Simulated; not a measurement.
Property card for BaTiO$_{3}$

BaTiO₃:
```cif
data_BaO3Ti
_chemical_formula_sum 'Ba1 Ti1 O3'
_space_group_name_H-M_alt 'P 1'
_space_group_IT_number 1
_cell_length_a 3.93514
_cell_length_b 3.93514
_cell_length_c 3.93514
_cell_angle_alpha 90.000
_cell_angle_beta 90.000
_cell_angle_gamma 90.000
loop_
_space_group_symop_operation_xyz
  'x, y, z'
loop_
_atom_site_label
_atom_site_type_symbol
_atom_site_fract_x
_atom_site_fract_y
_atom_site_fract_z
_atom_site_occupancy
Ba1 Ba 0.50000 0.50000 0.50000 1
Ti1 Ti 0.00000 0.00000 0.00000 1
O1 O 0.50000 0.00000 0.00000 1
O2 O 0.00000 0.50000 0.00000 1
O3 O 0.00000 0.00000 0.50000 1
```

Space group Pm-3m (No. 221), cubic perovskite; conventional cell a = b = c = 3.935 Å, α = β = γ = 90.00°.

Method: plane-wave PAW LDA. Geometry: relaxed at this level of theory. Other levels are named where they apply.

Cell and energy:

Volume per atom: 12.19 Å³
Density: 6.35 g/cm³
Formation energy from the elements (no fitted shifts): -3.33 eV/atom

Electronic structure:

- Band gap: 1.83 eV (indirect)
- Valence-band maximum: at R
- Conduction-band minimum: at Γ
- Smallest direct gap on the standard path: 1.87 eV
- Electron effective mass, band 1 of 3 at the edge: 6.9 along [100], 0.85 along [110], 0.65 along [111] (mₑ)
- Electron effective mass, band 2 of 3 at the edge: 0.38 along [100], 0.61 along [110], 0.51 along [111] (mₑ)
- Electron effective mass, band 3 of 3 at the edge: 0.38 along [100], 0.38 along [110], 0.51 along [111] (mₑ)

Mechanics:

- Bulk modulus (Birch–Murnaghan fit): 195 GPa
- Pressure derivative B′: 4.5
- Elastic constants (relaxed ions, GPa): C11 = 349, C12 = 119, C44 = 132
- Mechanical stability: stable (all eigenvalues of C positive)
- Hill bulk and shear moduli: 195 and 125 GPa
- Young's modulus: 309 GPa
- Poisson's ratio: 0.24
- Debye temperature from the elastic constants: 636 K

Dielectric response:

- Electronic dielectric constant ε∞ (DFPT): 6.72
- Born charges (a third of the trace): Ba +2.78, Ti +7.35, O -3.38 e

Phonons:

Highest zone-centre frequency (without LO–TO term): 480 cm⁻¹
Zone-centre stability: unstable, softest mode 154i cm⁻¹
Dynamical stability on the path: unstable, down to 158i cm⁻¹

Measured values beside these (the calculation is for a static lattice, so differences also hold thermal and zero-point effects unless the basis says static lattice):

```tsv
quantity	measured	LDA	basis and source
gap (eV)	3.20	1.83 (no spin–orbit coupling)	temperature not stated; as given in Yu-ichiro Matsushita, Kazuma Nakamura, Atsushi Oshiyama, Physical Review B (2011), arXiv:1104.2769
a (Å)	4.001	3.935	high temperature; as given in Yubo Zhang, Jianwei Sun, John P. Perdew et al., Physical review. B. (2017), arXiv:1702.04817
B₀ (GPa)	162	195	temperature not stated; as given in Yu-ichiro Matsushita, Kazuma Nakamura, Atsushi Oshiyama, Physical Review B (2011), arXiv:1104.2769
ε∞	5.40	6.72	temperature not stated; as given in arXiv:cond-mat/9706294
```

This is a known high-temperature phase of the composition, computed here at zero pressure and temperature. The cell was relaxed with LDA under the symmetry of its start. The run is not spin-polarised. The references are the lowest solids computed at this level, not always the standard phases (solids in place of the gases). Spin–orbit coupling is left out wherever it is not named.

Potentials: the earlier of the program's two PAW sets. The files were generated under PBE; for other functionals the program regenerates the frozen cores, and for LDA and PBEsol the local potential too.
